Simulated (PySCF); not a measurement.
# PBE against other levels and measurement: diamond

Programs: PySCF.

```csv
property,PBE,PBE0,G0W0@PBE,CCSD(T),reference,PBE less reference
lattice parameter a (Å),3.572,3.549,–,3.552,3.553 (3.543–3.555),+0.53 %
bulk modulus (GPa),435,468,–,450,455,-4.4 %
cohesive energy (eV/atom),7.72,–,–,7.69,7.55,+0.17 eV/atom
"band gap (eV), at the measured cell",4.15,6.20,5.53,–,5.48,-1.33 eV
```

PBE is well off the measurement for the band gap (-1.33 eV, at least halved by G0W0@PBE). It does well for the bulk modulus (-4.4 %). In between: lattice constant a (+0.53 %), cohesive energy (+0.17 eV/atom).

Low-temperature values still hold zero-point motion unless their source removed it.

Called good within 0.30 % for the lattice constant a, 5.0 % for the bulk modulus, 0.10 eV/atom for the cohesive energy (and 5 % of it), 0.10 eV for the band gap (and a fifth of it).

Called well off beyond 0.70 % for the lattice constant a, 12.5 % for the bulk modulus, 0.25 eV/atom for the cohesive energy, 0.96 eV for the band gap (bounds picked here from the quality of each reference).

Brackets give the range of the sources taken for a reference, where it is wide.

Differences are worked out from the printed values.

The references are measured values: lattice constant a corrected to a static lattice, bulk modulus corrected to a static lattice, cohesive energy corrected to a static lattice, band gap low temperature.

Unless a row names a cell, each level is at its own relaxed cell.

Density-functional gaps are differences of (generalised) Kohn–Sham levels.

References as tabulated in Mejia-Rodriguez and Trickey (2018), arXiv:1807.09216; arXiv:1206.3780.
